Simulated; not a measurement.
According to PBEsol (plane waves, PAW), Rh in the fcc (Cu type) structure (Fm-3m) relaxes to a = 3.780 Å. Rh has 12 nearest neighbours from 2.67 Å (cuboctahedral).

Electronic character: metallic (no gap). Gap from PBEsol with spin–orbit coupling: none (metallic).

An equation-of-state fit gives a bulk modulus of 295 GPa. The relaxed-ion elastic constants in GPa are C11 = 468, C12 = 209, C44 = 210. The elastic constants imply a Debye temperature near 514 K.

Measured, for comparison: a (Å) 3.794 [static lattice; 0 K; as given in Daniel Mejia-Rodriguez, S. B. Trickey, Physical review. B. (2018), arXiv:1807.09216] against 3.780; B₀ (GPa) 271 [static lattice; 0 K; as given in H. Levämäki, M. P. J. Punkkinen, K. Kokko et al., Physical Review B (2014), arXiv:1402.3671] against 295; C11 (GPa) 413 [temperature not stated; as given in Michael J. Mehl, Dimitrios A. Papaconstantopoulos, Physical review. B, Condensed matter (1996), arXiv:mtrl-th/9602003] against 468. The calculation is for a static lattice.

Symmetry was held in the PBEsol relaxation. The run is not spin-polarised. As this level gives no gap, shear constants depend on the k-mesh and smearing (Fermi–Dirac, 0.1 eV here). On the denser mesh and wider smearing of the elastic run this cell carries a stress of 0.4 GPa. Scalar-relativistic: spin–orbit coupling is off unless named, which matters more the heavier the elements.

Potentials: the earlier of the program's two PAW sets. The files were generated under PBE; for other functionals the program regenerates the frozen cores, and for LDA and PBEsol the local potential too.
